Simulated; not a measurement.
# C2HSi (doublet): PBE, BLYP, r2SCAN, B97M-V, PBE0, B3LYP, wB97M-V, B2PLYP over vertical spin and charge gaps, def2-QZVPP, part 2 of 3

Gaussian basis; def2-QZVPP, all electrons in the functionals, frozen cores in the correlation of double hybrids and RPA.

## (14) B97M-V, charge 0, doublet

in.yaml reads:

```yaml
crystal:
  periodic: [false, false, false]
  atoms:
    - {symbol: C, position_ang: [0.000000, -0.816970, 0.768839]}
    - {symbol: C, position_ang: [0.000000, 0.461908, 1.020060]}
    - {symbol: Si, position_ang: [0.000000, 0.106896, -0.828106]}
    - {symbol: H, position_ang: [0.000000, 1.252374, 1.757882]}
basis:
  gaussian: {orbitals: "def2-QZVPP.json"}
magnetization: {spin_polarized: true, initial_magnetization: 1}
hamiltonian: {xc: {name: B97M-V}}
```

Run with:

```console
$ dft run in.yaml --threads 1 --pin off --events-out ev --progress --plain --max-ram 2393MiB
```

Log, shortened:

```text
Functional definition: B97M-V
  name "B97M-V"
  cite "Mardirossian & Head-Gordon, J. Chem. Phys. 142, 074111 (2015) doi:10.1063/1.4907719"
  cite "Becke, J. Chem. Phys. 107, 8554 (1997) doi:10.1063/1.475007"
  cite "Vydrov & Van Voorhis, J. Chem. Phys. 133, 244103 (2010) doi:10.1063/1.3521275"
  # Of w^i u^j: cxij and so on, Table III.
[...]
  gx(w, u) = cx00 + cx01*u + cx02*u^2 + (cx10 + cx11*u)*w
[...]
  gos(w, u) = cos00 + cos01*u + cos03*u^3 + cos10*w + cos32*w^3*u^2
[...]
      + integral(e_c_pw_mod_opposite_spin*gos(b97_w_opposite, b97_u_opposite)) + vv10(b, c)
753 factors; their error is unknown
[...]
mean field -9962.94839470 eV, -366.1316003763 hartree, gradient 5.9e-5 eV, S^2 0.757985; 0 other end points of the search recorded, 0 dependent functions left out
reference -9962.94844856 eV, -366.1316023556 hartree; 14, 13 occupied and 200, 201 virtual orbitals, 753 factors
Total energy: -9962.94844856 eV, -366.1316023556 hartree
```

Wall time 38 s (1 thread of Arm Neoverse N1, shared host); peak memory 0.48 GiB.

From the report: ⟨S²⟩ of the determinant 0.758 (pure doublet: 0.75).

## (15) B97M-V, charge 0, quartet

in.yaml, as its differences from that of step 14:

```diff
@@ -9,3 +9,3 @@
   gaussian: {orbitals: "def2-QZVPP.json"}
-magnetization: {spin_polarized: true, initial_magnetization: 1}
+magnetization: {spin_polarized: true, initial_magnetization: 3}
 hamiltonian: {xc: {name: B97M-V}}
```

Launched as before.

Log, shortened:

```text
Functional definition: B97M-V
  name "B97M-V"
  cite "Mardirossian & Head-Gordon, J. Chem. Phys. 142, 074111 (2015) doi:10.1063/1.4907719"
  cite "Becke, J. Chem. Phys. 107, 8554 (1997) doi:10.1063/1.475007"
  cite "Vydrov & Van Voorhis, J. Chem. Phys. 133, 244103 (2010) doi:10.1063/1.3521275"
  # Of w^i u^j: cxij and so on, Table III.
[...]
  gx(w, u) = cx00 + cx01*u + cx02*u^2 + (cx10 + cx11*u)*w
[...]
  gos(w, u) = cos00 + cos01*u + cos03*u^3 + cos10*w + cos32*w^3*u^2
[...]
      + integral(e_c_pw_mod_opposite_spin*gos(b97_w_opposite, b97_u_opposite)) + vv10(b, c)
753 factors; their error is unknown
[...]
mean field -9959.99993331 eV, -366.0232464186 hartree, gradient 3.5e-5 eV, S^2 3.758617; 0 other end points of the search recorded, 0 dependent functions left out
reference -9959.99999000 eV, -366.0232485022 hartree; 15, 12 occupied and 199, 202 virtual orbitals, 753 factors
Total energy: -9959.99999000 eV, -366.0232485022 hartree
```

Wall time 43 s (1 thread of Arm Neoverse N1, shared host); peak memory 0.48 GiB.

From the report: ⟨S²⟩ of the determinant 3.759 (pure quartet: 3.75).

From charge 0, doublet: +284.5 kJ/mol.

## (16) B97M-V, charge 1, singlet

in.yaml, as its differences from that of step 15:

```diff
@@ -9,3 +9,4 @@
   gaussian: {orbitals: "def2-QZVPP.json"}
-magnetization: {spin_polarized: true, initial_magnetization: 3}
+total_charge: 1
+magnetization: {spin_polarized: true, initial_magnetization: 0}
 hamiltonian: {xc: {name: B97M-V}}
```

Same command.

Log, shortened:

```text
Functional definition: B97M-V
  name "B97M-V"
  cite "Mardirossian & Head-Gordon, J. Chem. Phys. 142, 074111 (2015) doi:10.1063/1.4907719"
  cite "Becke, J. Chem. Phys. 107, 8554 (1997) doi:10.1063/1.475007"
  cite "Vydrov & Van Voorhis, J. Chem. Phys. 133, 244103 (2010) doi:10.1063/1.3521275"
  # Of w^i u^j: cxij and so on, Table III.
[...]
  gx(w, u) = cx00 + cx01*u + cx02*u^2 + (cx10 + cx11*u)*w
[...]
  gos(w, u) = cos00 + cos01*u + cos03*u^3 + cos10*w + cos32*w^3*u^2
[...]
      + integral(e_c_pw_mod_opposite_spin*gos(b97_w_opposite, b97_u_opposite)) + vv10(b, c)
753 factors; their error is unknown
[...]
mean field -9954.54567590 eV, -365.8228061561 hartree, gradient 1.7e-5 eV, S^2 0.000000; 1 other end points of the search recorded, 0 dependent functions left out
reference -9954.54572934 eV, -365.8228081199 hartree; 13, 13 occupied and 201, 201 virtual orbitals, 753 factors
Total energy: -9954.54572934 eV, -365.8228081199 hartree
```

Wall time 43 s (1 thread of Arm Neoverse N1, shared host); peak memory 0.35 GiB.

From the report: ⟨S²⟩ of the determinant 0.000 (pure singlet: 0.00).

From charge 0, doublet: +810.7 kJ/mol.

## (17) B97M-V, charge 1, triplet

in.yaml, as its differences from that of step 16:

```diff
@@ -10,3 +10,3 @@
 total_charge: 1
-magnetization: {spin_polarized: true, initial_magnetization: 0}
+magnetization: {spin_polarized: true, initial_magnetization: 2}
 hamiltonian: {xc: {name: B97M-V}}
```

Launched as before.

Log, shortened:

```text
Functional definition: B97M-V
  name "B97M-V"
  cite "Mardirossian & Head-Gordon, J. Chem. Phys. 142, 074111 (2015) doi:10.1063/1.4907719"
  cite "Becke, J. Chem. Phys. 107, 8554 (1997) doi:10.1063/1.475007"
  cite "Vydrov & Van Voorhis, J. Chem. Phys. 133, 244103 (2010) doi:10.1063/1.3521275"
  # Of w^i u^j: cxij and so on, Table III.
[...]
  gx(w, u) = cx00 + cx01*u + cx02*u^2 + (cx10 + cx11*u)*w
[...]
  gos(w, u) = cos00 + cos01*u + cos03*u^3 + cos10*w + cos32*w^3*u^2
[...]
      + integral(e_c_pw_mod_opposite_spin*gos(b97_w_opposite, b97_u_opposite)) + vv10(b, c)
753 factors; their error is unknown
[...]
mean field -9953.10031123 eV, -365.7696899840 hartree, gradient 1.4e-5 eV, S^2 2.011533; 0 other end points of the search recorded, 0 dependent functions left out
reference -9953.10037133 eV, -365.7696921925 hartree; 14, 12 occupied and 200, 202 virtual orbitals, 753 factors
Total energy: -9953.10037133 eV, -365.7696921925 hartree
```

Run time: 40 s. Hardware: 1 thread of Arm Neoverse N1, shared host; peak memory 0.48 GiB.

From the report: ⟨S²⟩ of the determinant 2.012 (pure triplet: 2.00).

From charge 0, doublet: +950.2 kJ/mol.

## (18) PBE0, charge 0, doublet

in.yaml, as its differences from that of step 17:

```diff
@@ -9,4 +9,4 @@
   gaussian: {orbitals: "def2-QZVPP.json"}
-total_charge: 1
-magnetization: {spin_polarized: true, initial_magnetization: 2}
-hamiltonian: {xc: {name: B97M-V}}
+magnetization: {spin_polarized: true, initial_magnetization: 1}
+hamiltonian: {xc: {name: PBE0}}
+output: {orbitals: {seedname: orbitals}}
```

Launched as before.

Log, shortened:

```text
Functional definition: PBE0
  name "PBE0"
  cite "Adamo & Barone, J. Chem. Phys. 110, 6158 (1999) doi:10.1063/1.478522"
  cite "Perdew, Burke & Ernzerhof, Phys. Rev. Lett. 77, 3865 (1996) doi:10.1103/PhysRevLett.77.3865"
  parent pbe
[...]
773 factors; their error is unknown
[...]
mean field -9958.86715934 eV, -365.9816177431 hartree, gradient 3.9e-5 eV, S^2 0.758844; 0 other end points of the search recorded, 0 dependent functions left out
reference -9958.86718706 eV, -365.9816187618 hartree; 14, 13 occupied and 200, 201 virtual orbitals, 773 factors
Total energy: -9958.86718706 eV, -365.9816187618 hartree
```

Wall time 14 s (1 thread of Arm Neoverse N1, shared host); peak memory 0.41 GiB.

From the report: ⟨S²⟩ of the determinant 0.759 (pure doublet: 0.75).

## (19) PBE0, charge 0, quartet

in.yaml, as its differences from that of step 18:

```diff
@@ -9,3 +9,3 @@
   gaussian: {orbitals: "def2-QZVPP.json"}
-magnetization: {spin_polarized: true, initial_magnetization: 1}
+magnetization: {spin_polarized: true, initial_magnetization: 3}
 hamiltonian: {xc: {name: PBE0}}
```

Launched as before.

Log, shortened:

```text
Functional definition: PBE0
  name "PBE0"
  cite "Adamo & Barone, J. Chem. Phys. 110, 6158 (1999) doi:10.1063/1.478522"
  cite "Perdew, Burke & Ernzerhof, Phys. Rev. Lett. 77, 3865 (1996) doi:10.1103/PhysRevLett.77.3865"
  parent pbe
[...]
773 factors; their error is unknown
[...]
mean field -9956.06687282 eV, -365.8787091115 hartree, gradient 2.2e-5 eV, S^2 3.759347; 0 other end points of the search recorded, 0 dependent functions left out
reference -9956.06690297 eV, -365.8787102195 hartree; 15, 12 occupied and 199, 202 virtual orbitals, 773 factors
Total energy: -9956.06690297 eV, -365.8787102195 hartree
```

Run time: 16 s. Hardware: 1 thread of Arm Neoverse N1, shared host; peak memory 0.41 GiB.

From the report: ⟨S²⟩ of the determinant 3.759 (pure quartet: 3.75).

From charge 0, doublet: +270.2 kJ/mol.

## (20) PBE0, charge 1, singlet

in.yaml, as its differences from that of step 19:

```diff
@@ -9,3 +9,4 @@
   gaussian: {orbitals: "def2-QZVPP.json"}
-magnetization: {spin_polarized: true, initial_magnetization: 3}
+total_charge: 1
+magnetization: {spin_polarized: true, initial_magnetization: 0}
 hamiltonian: {xc: {name: PBE0}}
```

The command is unchanged.

Log, shortened:

```text
Functional definition: PBE0
  name "PBE0"
  cite "Adamo & Barone, J. Chem. Phys. 110, 6158 (1999) doi:10.1063/1.478522"
  cite "Perdew, Burke & Ernzerhof, Phys. Rev. Lett. 77, 3865 (1996) doi:10.1103/PhysRevLett.77.3865"
  parent pbe
[...]
773 factors; their error is unknown
[...]
mean field -9950.36792723 eV, -365.6692767242 hartree, gradient 2.6e-5 eV, S^2 0.000000; 2 other end points of the search recorded, 0 dependent functions left out
reference -9950.36795471 eV, -365.6692777340 hartree; 13, 13 occupied and 201, 201 virtual orbitals, 773 factors
Total energy: -9950.36795471 eV, -365.6692777340 hartree
```

Run time: 35 s. Hardware: 1 thread of Arm Neoverse N1, shared host; peak memory 0.56 GiB.

From the report: ⟨S²⟩ of the determinant 0.000 (pure singlet: 0.00).

From charge 0, doublet: +820.1 kJ/mol.

## (21) PBE0, charge 1, triplet

in.yaml, as its differences from that of step 20:

```diff
@@ -10,3 +10,3 @@
 total_charge: 1
-magnetization: {spin_polarized: true, initial_magnetization: 0}
+magnetization: {spin_polarized: true, initial_magnetization: 2}
 hamiltonian: {xc: {name: PBE0}}
```

Same command.

Log, shortened:

```text
Functional definition: PBE0
  name "PBE0"
  cite "Adamo & Barone, J. Chem. Phys. 110, 6158 (1999) doi:10.1063/1.478522"
  cite "Perdew, Burke & Ernzerhof, Phys. Rev. Lett. 77, 3865 (1996) doi:10.1103/PhysRevLett.77.3865"
  parent pbe
[...]
773 factors; their error is unknown
[...]
mean field -9948.99850483 eV, -365.6189513792 hartree, gradient 5.1e-5 eV, S^2 2.013429; 0 other end points of the search recorded, 0 dependent functions left out
reference -9948.99853562 eV, -365.6189525106 hartree; 14, 12 occupied and 200, 202 virtual orbitals, 773 factors
Total energy: -9948.99853562 eV, -365.6189525106 hartree
```

It took 16 s on 1 thread of Arm Neoverse N1, shared host; peak memory 0.41 GiB.

From the report: ⟨S²⟩ of the determinant 2.013 (pure triplet: 2.00).

From charge 0, doublet: +952.2 kJ/mol.

## (22) B3LYP, charge 0, doublet

in.yaml, as its differences from that of step 21:

```diff
@@ -9,5 +9,3 @@
   gaussian: {orbitals: "def2-QZVPP.json"}
-total_charge: 1
-magnetization: {spin_polarized: true, initial_magnetization: 2}
-hamiltonian: {xc: {name: PBE0}}
-output: {orbitals: {seedname: orbitals}}
+magnetization: {spin_polarized: true, initial_magnetization: 1}
+hamiltonian: {xc: {name: B3LYP}}
```

Same command.

Log, shortened:

```text
Functional definition: B3LYP
  name "B3LYP"
  cite "Stephens, Devlin, Chabalowski & Frisch, J. Phys. Chem. 98, 11623 (1994) doi:10.1021/j100096a001"
  cite "Becke, Phys. Rev. A 38, 3098 (1988) doi:10.1103/PhysRevA.38.3098"
  cite "Lee, Yang & Parr, Phys. Rev. B 37, 785 (1988) doi:10.1103/PhysRevB.37.785"
  cite "Vosko, Wilk & Nusair, Can. J. Phys. 58, 1200 (1980) doi:10.1139/p80-159"
[...]
768 factors; their error is unknown
[...]
mean field -9965.41621244 eV, -366.2222910056 hartree, gradient 8.0e-5 eV, S^2 0.756456; 0 other end points of the search recorded, 0 dependent functions left out
reference -9965.41641947 eV, -366.2222986136 hartree; 14, 13 occupied and 200, 201 virtual orbitals, 768 factors
Total energy: -9965.41641947 eV, -366.2222986136 hartree
```

Run time: 14 s. Hardware: 1 thread of Arm Neoverse N1, shared host; peak memory 0.41 GiB.

From the report: ⟨S²⟩ of the determinant 0.756 (pure doublet: 0.75).

## (23) B3LYP, charge 0, quartet

in.yaml, as its differences from that of step 22:

```diff
@@ -9,3 +9,3 @@
   gaussian: {orbitals: "def2-QZVPP.json"}
-magnetization: {spin_polarized: true, initial_magnetization: 1}
+magnetization: {spin_polarized: true, initial_magnetization: 3}
 hamiltonian: {xc: {name: B3LYP}}
```

The command is unchanged.

Log, shortened:

```text
Functional definition: B3LYP
  name "B3LYP"
  cite "Stephens, Devlin, Chabalowski & Frisch, J. Phys. Chem. 98, 11623 (1994) doi:10.1021/j100096a001"
  cite "Becke, Phys. Rev. A 38, 3098 (1988) doi:10.1103/PhysRevA.38.3098"
  cite "Lee, Yang & Parr, Phys. Rev. B 37, 785 (1988) doi:10.1103/PhysRevB.37.785"
  cite "Vosko, Wilk & Nusair, Can. J. Phys. 58, 1200 (1980) doi:10.1139/p80-159"
[...]
768 factors; their error is unknown
[...]
mean field -9962.40712785 eV, -366.1117091865 hartree, gradient 8.9e-5 eV, S^2 3.756705; 0 other end points of the search recorded, 0 dependent functions left out
reference -9962.40733502 eV, -366.1117167999 hartree; 15, 12 occupied and 199, 202 virtual orbitals, 768 factors
Total energy: -9962.40733502 eV, -366.1117167999 hartree
```

Run time: 15 s. Hardware: 1 thread of Arm Neoverse N1, shared host; peak memory 0.4 GiB.

From the report: ⟨S²⟩ of the determinant 3.757 (pure quartet: 3.75).

From charge 0, doublet: +290.3 kJ/mol.

## (24) B3LYP, charge 1, singlet

in.yaml, as its differences from that of step 23:

```diff
@@ -9,3 +9,4 @@
   gaussian: {orbitals: "def2-QZVPP.json"}
-magnetization: {spin_polarized: true, initial_magnetization: 3}
+total_charge: 1
+magnetization: {spin_polarized: true, initial_magnetization: 0}
 hamiltonian: {xc: {name: B3LYP}}
```

The command is unchanged.

Log, shortened:

```text
Functional definition: B3LYP
  name "B3LYP"
  cite "Stephens, Devlin, Chabalowski & Frisch, J. Phys. Chem. 98, 11623 (1994) doi:10.1021/j100096a001"
  cite "Becke, Phys. Rev. A 38, 3098 (1988) doi:10.1103/PhysRevA.38.3098"
  cite "Lee, Yang & Parr, Phys. Rev. B 37, 785 (1988) doi:10.1103/PhysRevB.37.785"
  cite "Vosko, Wilk & Nusair, Can. J. Phys. 58, 1200 (1980) doi:10.1139/p80-159"
[...]
768 factors; their error is unknown
[...]
mean field -9956.99093864 eV, -365.9126679042 hartree, gradient 3.3e-5 eV, S^2 0.000000; 1 other end points of the search recorded, 0 dependent functions left out
reference -9956.99114696 eV, -365.9126755599 hartree; 13, 13 occupied and 201, 201 virtual orbitals, 768 factors
Total energy: -9956.99114696 eV, -365.9126755599 hartree
```

It took 33 s on 1 thread of Arm Neoverse N1, shared host; peak memory 0.55 GiB.

From the report: ⟨S²⟩ of the determinant 0.000 (pure singlet: 0.00).

From charge 0, doublet: +812.9 kJ/mol.

## (25) B3LYP, charge 1, triplet

in.yaml, as its differences from that of step 24:

```diff
@@ -10,3 +10,3 @@
 total_charge: 1
-magnetization: {spin_polarized: true, initial_magnetization: 0}
+magnetization: {spin_polarized: true, initial_magnetization: 2}
 hamiltonian: {xc: {name: B3LYP}}
```

Same command.

Log, shortened:

```text
Functional definition: B3LYP
  name "B3LYP"
  cite "Stephens, Devlin, Chabalowski & Frisch, J. Phys. Chem. 98, 11623 (1994) doi:10.1021/j100096a001"
  cite "Becke, Phys. Rev. A 38, 3098 (1988) doi:10.1103/PhysRevA.38.3098"
  cite "Lee, Yang & Parr, Phys. Rev. B 37, 785 (1988) doi:10.1103/PhysRevB.37.785"
  cite "Vosko, Wilk & Nusair, Can. J. Phys. 58, 1200 (1980) doi:10.1139/p80-159"
[...]
768 factors; their error is unknown
[...]
mean field -9955.48057712 eV, -365.8571631422 hartree, gradient 3.9e-5 eV, S^2 2.009759; 0 other end points of the search recorded, 0 dependent functions left out
reference -9955.48078916 eV, -365.8571709343 hartree; 14, 12 occupied and 200, 202 virtual orbitals, 768 factors
Total energy: -9955.48078916 eV, -365.8571709343 hartree
```

It took 17 s on 1 thread of Arm Neoverse N1, shared host; peak memory 0.41 GiB.

From the report: ⟨S²⟩ of the determinant 2.010 (pure triplet: 2.00).

From charge 0, doublet: +958.6 kJ/mol.

(Part 2 of 3 ends here.)
